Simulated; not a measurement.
Total density of states per atom from PBE+D3(BJ) in a plane-wave PAW code, in 0.25 eV bins, energy from the Fermi level:

| E (eV) | states/eV/atom |
|---|---|
| -7.85 | 0.32 |
| -7.60 | 0.51 |
| -7.35 | 0.50 |
| -7.10 | 0.33 |
| -6.85 | 0.27 |
| -6.60 | 0.22 |
| -6.35 | 0.19 |
| -6.10 | 0.17 |
| -5.85 | 0.14 |
| -5.60 | 0.12 |
| -5.35 | 0.11 |
| -5.10 | 0.09 |
| -4.85 | 0.08 |
| -4.60 | 0.07 |
| -4.35 | 0.15 |
| -4.10 | 0.61 |
| -3.85 | 0.59 |
| -3.60 | 0.54 |
| -3.35 | 0.57 |
| -3.10 | 0.68 |
| -2.85 | 0.76 |
| -2.60 | 0.72 |
| -2.35 | 0.68 |
| -2.10 | 0.65 |
| -1.85 | 0.61 |
| -1.60 | 0.58 |
| -1.35 | 0.46 |
| -1.10 | 0.29 |
| -0.85 | 0.20 |
| -0.60 | 0.14 |
| -0.35 | 0.08 |
| -0.10 | 0.02 |
| 0.15 | 0.00 |
| 0.40 | 0.04 |
| 0.65 | 0.11 |
| 0.90 | 0.28 |
| 1.15 | 0.44 |
| 1.40 | 0.61 |
| 1.65 | 0.92 |
| 1.90 | 0.76 |
| 2.15 | 0.52 |
| 2.40 | 0.46 |
| 2.65 | 0.55 |
| 2.90 | 0.48 |
| 3.15 | 0.45 |
| 3.40 | 0.76 |
| 3.65 | 0.88 |
| 3.90 | 0.62 |
| 4.15 | 0.55 |
| 4.40 | 0.53 |
| 4.65 | 0.73 |

Question: Which compound is it?
(A) Eu, bcc (W type)
(B) Ge, diamond
(C) C, diamond
(D) I, molecular I2 type

Answer: B, Ge, diamond. Within 0.5 eV of the Fermi level: Ge 4p 84 %, Ge 4s 14 %. Projections are on Löwdin-orthogonalised atomic valence shells; empty p or d shells of many metals are not among them.

Space group Fd-3m (diamond). The PBE+D3(BJ) relaxation kept the symmetry of its start. The measured gap is 0.79 eV (static lattice; measured zero-point renormalisation of 52 meV added back; as given in Anna Miglio, Véronique Brousseau-Couture, Emile Godbout et al., npj Computational Materials (2020), arXiv:2011.12765), which this level misses. Scalar-relativistic: spin–orbit coupling is off unless named, which matters more the heavier the elements.

Potentials: the later of the program's two PAW sets.
